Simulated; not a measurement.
# AlH₃ (triplet): PBE, r2SCAN, B97M-V over a scan of the scale of all distances, cc-pVDZ, part 2 of 3

Gaussian basis; cc-pVDZ, all electrons in the functionals.

**13. r2SCAN, 1.300**

in.yaml

```yaml
crystal:
  periodic: [false, false, false]
  atoms:
    - {symbol: Al, position_ang: [0.000000, 0.096737, -0.124323]}
    - {symbol: H, position_ang: [0.000000, -1.784132, -0.980177]}
    - {symbol: H, position_ang: [0.546845, -0.402705, 2.154088]}
    - {symbol: H, position_ang: [-0.546845, -0.402705, 2.154088]}
basis:
  gaussian: {orbitals: cc-pVDZ}
magnetization: {spin_polarized: true, initial_magnetization: 2}
hamiltonian: {xc: {name: r2SCAN}}
```

Run with:

```
$ dft run in.yaml --threads 1 --pin off --events-out ev --progress --plain --max-ram 2393MiB
```

What it wrote (excerpt; [...] marks lines left out):

```text
Functional definition: r2SCAN
  name "r2SCAN"
  cite "Furness, Kaplan, Ning, Perdew & Sun, J. Phys. Chem. Lett. 11, 8208 (2020) doi:10.1021/acs.jpclett.0c02405"
  cite "Furness, Kaplan, Ning, Perdew & Sun, J. Phys. Chem. Lett. 11, 9248 (2020) doi:10.1021/acs.jpclett.0c03077"
  parent r2scan
[...]
311 factors; integrals over basis functions are off by at most 1.3e-3 eV
[...]
mean field -6639.78605668 eV, -244.0076369744 hartree, gradient 1.6e-5 eV, S^2 2.024393; 0 other end points of the search recorded, 0 dependent functions left out
reference -6639.78607017 eV, -244.0076374701 hartree; 9, 7 occupied and 24, 26 virtual orbitals, 311 factors
Total energy: -6639.78607017 eV, -244.0076374701 hartree
```

Wall time 1.5 s (1 thread of Arm Neoverse V1, shared host).

From the report: ⟨S²⟩ of the determinant 2.024 (pure triplet: 2.00).

From 1.000: +35.6 kcal/mol.

**14. r2SCAN, 1.510**

in.yaml

```yaml
crystal:
  periodic: [false, false, false]
  atoms:
    - {symbol: Al, position_ang: [0.000000, 0.112363, -0.144406]}
    - {symbol: H, position_ang: [0.000000, -2.072338, -1.138513]}
    - {symbol: H, position_ang: [0.635182, -0.467758, 2.502056]}
    - {symbol: H, position_ang: [-0.635182, -0.467758, 2.502056]}
basis:
  gaussian: {orbitals: cc-pVDZ}
magnetization: {spin_polarized: true, initial_magnetization: 2}
hamiltonian: {xc: {name: r2SCAN}}
output: {forces: true}
```

Same command.

What it wrote:

```text
Functional definition: r2SCAN
  name "r2SCAN"
  cite "Furness, Kaplan, Ning, Perdew & Sun, J. Phys. Chem. Lett. 11, 8208 (2020) doi:10.1021/acs.jpclett.0c02405"
  cite "Furness, Kaplan, Ning, Perdew & Sun, J. Phys. Chem. Lett. 11, 9248 (2020) doi:10.1021/acs.jpclett.0c03077"
  parent r2scan
  parameter k0 = 0.174
  parameter k1 = 0.065
  parameter a1 = 4.9479
  exchange = r2scan_x(k0 = k0, k1 = k1, a1 = a1)
  correlation = r2scan_c
313 factors; integrals over basis functions are off by at most 9.6e-4 eV
mean field evaluation 1: about -6636.2736 eV, gradient 9.9e0 eV
mean field evaluation 2: about -6630.6971 eV, gradient 2.2e1 eV
mean field evaluation 4: about -6638.2629 eV, gradient 1.9e0 eV
mean field evaluation 8: about -6638.3422 eV, gradient 5.4e-2 eV
mean field evaluation 16: about -6638.3422 eV, gradient 1.6e-5 eV
mean field evaluation 32: about -6638.1972 eV, gradient 1.1e0 eV
mean field -6638.34222194 eV, -243.9545770264 hartree, gradient 1.5e-5 eV, S^2 2.045364; 4 other end points of the search recorded, 0 dependent functions left out
the calculation of the forces begins
reference -6638.34223553 eV, -243.9545775258 hartree; 9, 7 occupied and 24, 26 virtual orbitals, 313 factors
Total energy: -6638.34223553 eV, -243.9545775258 hartree
Atom 0 at     0.000000     0.112363    -0.144406 Å, force    -0.000000    -1.173223     0.400246 eV/Å
Atom 1 at     0.000000    -2.072338    -1.138513 Å, force     0.000000     0.979882     0.432905 eV/Å
Atom 2 at     0.635182    -0.467758     2.502056 Å, force    -3.463511     0.096670    -0.416575 eV/Å
Atom 3 at    -0.635182    -0.467758     2.502056 Å, force     3.463511     0.096670    -0.416575 eV/Å
Dipole moment:    -0.000000     0.149868    -0.160546 e Å
```

It took 2.9 s on 1 thread of Arm Neoverse V1, shared host.

From the report: ⟨S²⟩ of the determinant 2.045 (pure triplet: 2.00).

From 1.000: +68.9 kcal/mol.

**15. r2SCAN, 1.718**

in.yaml

```yaml
crystal:
  periodic: [false, false, false]
  atoms:
    - {symbol: Al, position_ang: [0.000000, 0.127841, -0.164298]}
    - {symbol: H, position_ang: [0.000000, -2.357799, -1.295341]}
    - {symbol: H, position_ang: [0.722677, -0.532190, 2.846710]}
    - {symbol: H, position_ang: [-0.722677, -0.532190, 2.846710]}
basis:
  gaussian: {orbitals: cc-pVDZ}
magnetization: {spin_polarized: true, initial_magnetization: 2}
hamiltonian: {xc: {name: r2SCAN}}
```

Same command.

What it wrote (excerpt; [...] marks lines left out):

```text
Functional definition: r2SCAN
  name "r2SCAN"
  cite "Furness, Kaplan, Ning, Perdew & Sun, J. Phys. Chem. Lett. 11, 8208 (2020) doi:10.1021/acs.jpclett.0c02405"
  cite "Furness, Kaplan, Ning, Perdew & Sun, J. Phys. Chem. Lett. 11, 9248 (2020) doi:10.1021/acs.jpclett.0c03077"
  parent r2scan
[...]
313 factors; integrals over basis functions are off by at most 7.9e-4 eV
[...]
mean field -6637.20110567 eV, -243.9126417768 hartree, gradient 1.3e-5 eV, S^2 2.029435; 8 other end points of the search recorded, 0 dependent functions left out
reference -6637.20111944 eV, -243.9126422831 hartree; 9, 7 occupied and 24, 26 virtual orbitals, 313 factors
Total energy: -6637.20111944 eV, -243.9126422831 hartree
```

Wall time 5.5 s (1 thread of Arm Neoverse V1, shared host).

From the report: ⟨S²⟩ of the determinant 2.029 (pure triplet: 2.00).

From 1.000: +95.2 kcal/mol.

**16. r2SCAN, 1.968**

in.yaml

```yaml
crystal:
  periodic: [false, false, false]
  atoms:
    - {symbol: Al, position_ang: [0.000000, 0.146444, -0.188206]}
    - {symbol: H, position_ang: [0.000000, -2.700901, -1.483837]}
    - {symbol: H, position_ang: [0.827839, -0.609634, 3.260958]}
    - {symbol: H, position_ang: [-0.827839, -0.609634, 3.260958]}
basis:
  gaussian: {orbitals: cc-pVDZ}
magnetization: {spin_polarized: true, initial_magnetization: 2}
hamiltonian: {xc: {name: r2SCAN}}
```

The command is unchanged.

What it wrote (excerpt; [...] marks lines left out):

```text
Functional definition: r2SCAN
  name "r2SCAN"
  cite "Furness, Kaplan, Ning, Perdew & Sun, J. Phys. Chem. Lett. 11, 8208 (2020) doi:10.1021/acs.jpclett.0c02405"
  cite "Furness, Kaplan, Ning, Perdew & Sun, J. Phys. Chem. Lett. 11, 9248 (2020) doi:10.1021/acs.jpclett.0c03077"
  parent r2scan
[...]
315 factors; integrals over basis functions are off by at most 5.6e-4 eV
[...]
mean field -6636.18474228 eV, -243.8752911112 hartree, gradient 1.6e-5 eV, S^2 2.252483; 14 other end points of the search recorded, 0 dependent functions left out
reference -6636.18475725 eV, -243.8752916613 hartree; 9, 7 occupied and 24, 26 virtual orbitals, 315 factors
Total energy: -6636.18475725 eV, -243.8752916613 hartree
```

Wall time 8.5 s (1 thread of Arm Neoverse V1, shared host).

From the report: ⟨S²⟩ of the determinant 2.252 (pure triplet: 2.00).

From 1.000: +118.6 kcal/mol.

**17. r2SCAN, 2.422**

in.yaml

```yaml
crystal:
  periodic: [false, false, false]
  atoms:
    - {symbol: Al, position_ang: [0.000000, 0.180228, -0.231623]}
    - {symbol: H, position_ang: [0.000000, -3.323975, -1.826144]}
    - {symbol: H, position_ang: [1.018814, -0.750271, 4.013232]}
    - {symbol: H, position_ang: [-1.018814, -0.750271, 4.013232]}
basis:
  gaussian: {orbitals: cc-pVDZ}
magnetization: {spin_polarized: true, initial_magnetization: 2}
hamiltonian: {xc: {name: r2SCAN}}
output: {forces: true}
```

Launched as before.

What it wrote:

```text
Functional definition: r2SCAN
  name "r2SCAN"
  cite "Furness, Kaplan, Ning, Perdew & Sun, J. Phys. Chem. Lett. 11, 8208 (2020) doi:10.1021/acs.jpclett.0c02405"
  cite "Furness, Kaplan, Ning, Perdew & Sun, J. Phys. Chem. Lett. 11, 9248 (2020) doi:10.1021/acs.jpclett.0c03077"
  parent r2scan
  parameter k0 = 0.174
  parameter k1 = 0.065
  parameter a1 = 4.9479
  exchange = r2scan_x(k0 = k0, k1 = k1, a1 = a1)
  correlation = r2scan_c
314 factors; integrals over basis functions are off by at most 1.5e-3 eV
mean field evaluation 1: about -6631.9228 eV, gradient 8.8e0 eV
mean field evaluation 2: about -6599.0687 eV, gradient 2.2e1 eV
mean field evaluation 4: about -6632.9075 eV, gradient 5.8e0 eV
mean field evaluation 8: about -6632.9070 eV, gradient 5.8e0 eV
mean field evaluation 16: about -6635.0345 eV, gradient 2.1e-3 eV
mean field evaluation 32: about -6635.3538 eV, gradient 1.8e-2 eV
mean field evaluation 64: about -6634.8616 eV, gradient 9.0e-1 eV
mean field evaluation 96: about -6635.0345 eV, gradient 9.6e-7 eV
mean field evaluation 128: about -6634.3278 eV, gradient 2.2e0 eV
mean field evaluation 160: about -6635.2582 eV, gradient 1.8e0 eV
mean field evaluation 192: about -6635.3508 eV, gradient 2.7e-1 eV
mean field -6635.35410528 eV, -243.8447657646 hartree, gradient 3.9e-7 eV, S^2 2.690365; 16 other end points of the search recorded, 0 dependent functions left out
the calculation of the forces begins
reference -6635.35412276 eV, -243.8447664070 hartree; 9, 7 occupied and 24, 26 virtual orbitals, 314 factors
WARN: the results are in doubt because the forces break the atoms' symmetry
Total energy: -6635.35412276 eV, -243.8447664070 hartree
Atom 0 at     0.000000     0.180228    -0.231623 Å, force     0.030225    -0.058483     0.076177 eV/Å
Atom 1 at     0.000000    -3.323975    -1.826144 Å, force     0.001125     0.038521     0.018483 eV/Å
Atom 2 at     1.018814    -0.750271     4.013232 Å, force    -1.059582     0.022363    -0.113520 eV/Å
Atom 3 at    -1.018814    -0.750271     4.013232 Å, force     1.028232    -0.002401     0.018861 eV/Å
Dipole moment:    -0.026584     0.034566    -0.198146 e Å
In doubt: the forces break the atoms' symmetry
```

Wall time 16 s (1 thread of Arm Neoverse V1, shared host).

From the report: ⟨S²⟩ of the determinant 2.690 (pure triplet: 2.00). The determinant is far from a pure spin state, so its energy mixes those of several spin states (harmless only where they are near-degenerate, as at dissociation). The program marks this result as in doubt; its last lines say why.

From 1.000: +137.8 kcal/mol.

**18. B97M-V, 0.890**

in.yaml

```yaml
crystal:
  periodic: [false, false, false]
  atoms:
    - {symbol: Al, position_ang: [0.000000, 0.066227, -0.085113]}
    - {symbol: H, position_ang: [0.000000, -1.221444, -0.671044]}
    - {symbol: H, position_ang: [0.374378, -0.275698, 1.474722]}
    - {symbol: H, position_ang: [-0.374378, -0.275698, 1.474722]}
basis:
  gaussian: {orbitals: cc-pVDZ}
magnetization: {spin_polarized: true, initial_magnetization: 2}
hamiltonian: {xc: {name: B97M-V}}
```

The command is unchanged.

What it wrote (excerpt; [...] marks lines left out):

```text
Functional definition: B97M-V
  name "B97M-V"
  cite "Mardirossian & Head-Gordon, J. Chem. Phys. 142, 074111 (2015) doi:10.1063/1.4907719"
  cite "Becke, J. Chem. Phys. 107, 8554 (1997) doi:10.1063/1.475007"
  cite "Vydrov & Van Voorhis, J. Chem. Phys. 133, 244103 (2010) doi:10.1063/1.3521275"
  # Of w^i u^j: cxij and so on, Table III.
[...]
  gx(w, u) = cx00 + cx01*u + cx02*u^2 + (cx10 + cx11*u)*w
[...]
      + integral(e_c_pw_mod_opposite_spin*gos(b97_w_opposite, b97_u_opposite)) + vv10(b, c)
308 factors; integrals over basis functions are off by at most 1.3e-3 eV
[...]
mean field -6639.71593142 eV, -244.0050599187 hartree, gradient 1.7e-5 eV, S^2 2.001807; 0 other end points of the search recorded, 0 dependent functions left out
reference -6639.71598430 eV, -244.0050618618 hartree; 9, 7 occupied and 24, 26 virtual orbitals, 308 factors
Total energy: -6639.71598430 eV, -244.0050618618 hartree
```

Wall time 2.9 s (1 thread of Arm Neoverse V1, shared host).

From the report: ⟨S²⟩ of the determinant 2.002 (pure triplet: 2.00).

**19. B97M-V, 1.000**

in.yaml

```yaml
crystal:
  periodic: [false, false, false]
  atoms:
    - {symbol: Al, position_ang: [0.000000, 0.074413, -0.095633]}
    - {symbol: H, position_ang: [0.000000, -1.372409, -0.753982]}
    - {symbol: H, position_ang: [0.420650, -0.309773, 1.656991]}
    - {symbol: H, position_ang: [-0.420650, -0.309773, 1.656991]}
basis:
  gaussian: {orbitals: cc-pVDZ}
magnetization: {spin_polarized: true, initial_magnetization: 2}
hamiltonian: {xc: {name: B97M-V}}
```

Same command.

What it wrote (excerpt; [...] marks lines left out):

```text
Functional definition: B97M-V
  name "B97M-V"
  cite "Mardirossian & Head-Gordon, J. Chem. Phys. 142, 074111 (2015) doi:10.1063/1.4907719"
  cite "Becke, J. Chem. Phys. 107, 8554 (1997) doi:10.1063/1.475007"
  cite "Vydrov & Van Voorhis, J. Chem. Phys. 133, 244103 (2010) doi:10.1063/1.3521275"
  # Of w^i u^j: cxij and so on, Table III.
[...]
  gx(w, u) = cx00 + cx01*u + cx02*u^2 + (cx10 + cx11*u)*w
[...]
      + integral(e_c_pw_mod_opposite_spin*gos(b97_w_opposite, b97_u_opposite)) + vv10(b, c)
310 factors; integrals over basis functions are off by at most 9.4e-4 eV
[...]
mean field -6640.34824655 eV, -244.0282970711 hartree, gradient 5.1e-5 eV, S^2 2.001756; 0 other end points of the search recorded, 0 dependent functions left out
reference -6640.34829980 eV, -244.0282990278 hartree; 9, 7 occupied and 24, 26 virtual orbitals, 310 factors
Total energy: -6640.34829980 eV, -244.0282990278 hartree
```

Wall time 2.9 s (1 thread of Arm Neoverse V1, shared host).

From the report: ⟨S²⟩ of the determinant 2.002 (pure triplet: 2.00).

**20. B97M-V, 1.099**

in.yaml

```yaml
crystal:
  periodic: [false, false, false]
  atoms:
    - {symbol: Al, position_ang: [0.000000, 0.081780, -0.105101]}
    - {symbol: H, position_ang: [0.000000, -1.508278, -0.828626]}
    - {symbol: H, position_ang: [0.462294, -0.340441, 1.821033]}
    - {symbol: H, position_ang: [-0.462294, -0.340441, 1.821033]}
basis:
  gaussian: {orbitals: cc-pVDZ}
magnetization: {spin_polarized: true, initial_magnetization: 2}
hamiltonian: {xc: {name: B97M-V}}
```

Same command.

What it wrote:

```text
Functional definition: B97M-V
  name "B97M-V"
  cite "Mardirossian & Head-Gordon, J. Chem. Phys. 142, 074111 (2015) doi:10.1063/1.4907719"
  cite "Becke, J. Chem. Phys. 107, 8554 (1997) doi:10.1063/1.475007"
  cite "Vydrov & Van Voorhis, J. Chem. Phys. 133, 244103 (2010) doi:10.1063/1.3521275"
  # Of w^i u^j: cxij and so on, Table III.
  parameter cx00 = 1.000
  parameter cx01 = 1.308
  parameter cx02 = 1.901
  parameter cx10 = 0.416
  parameter cx11 = 3.070
  parameter css00 = 1.000
  parameter css02 = -1.855
  parameter css10 = -5.668
  parameter css32 = -20.497
  parameter css42 = -20.364
  parameter cos00 = 1.000
  parameter cos01 = 1.573
  parameter cos03 = -6.298
  parameter cos10 = 2.535
  parameter cos32 = -6.427
  parameter b = 6.0
  parameter c = 0.01
  gx(w, u) = cx00 + cx01*u + cx02*u^2 + (cx10 + cx11*u)*w
  gss(w, u) = css00 + css02*u^2 + css10*w + (css32*w^3 + css42*w^4)*u^2
  gos(w, u) = cos00 + cos01*u + cos03*u^3 + cos10*w + cos32*w^3*u^2
  exchange = spin_sum(e_x_unif_s*gx(b97_w, b97_u_x))
  correlation = spin_sum(e_c_pw_mod_same_spin*gss(b97_w, b97_u_same))
      + integral(e_c_pw_mod_opposite_spin*gos(b97_w_opposite, b97_u_opposite)) + vv10(b, c)
310 factors; integrals over basis functions are off by at most 1.1e-3 eV
mean field evaluation 1: about -6639.4272 eV, gradient 7.5e0 eV
mean field evaluation 2: about -6638.4055 eV, gradient 1.1e1 eV
mean field evaluation 4: about -6640.1507 eV, gradient 6.8e-1 eV
mean field evaluation 8: about -6640.1603 eV, gradient 1.4e-2 eV
mean field -6640.16033663 eV, -244.0213915087 hartree, gradient 9.0e-5 eV, S^2 2.001691; 0 other end points of the search recorded, 0 dependent functions left out
reference -6640.16039012 eV, -244.0213934747 hartree; 9, 7 occupied and 24, 26 virtual orbitals, 310 factors
Total energy: -6640.16039012 eV, -244.0213934747 hartree
```

Run time: 3.1 s. Hardware: 1 thread of Arm Neoverse V1, shared host.

From the report: ⟨S²⟩ of the determinant 2.002 (pure triplet: 2.00).

From 1.000: +4.3 kcal/mol.

(Part 2 of 3 ends here.)
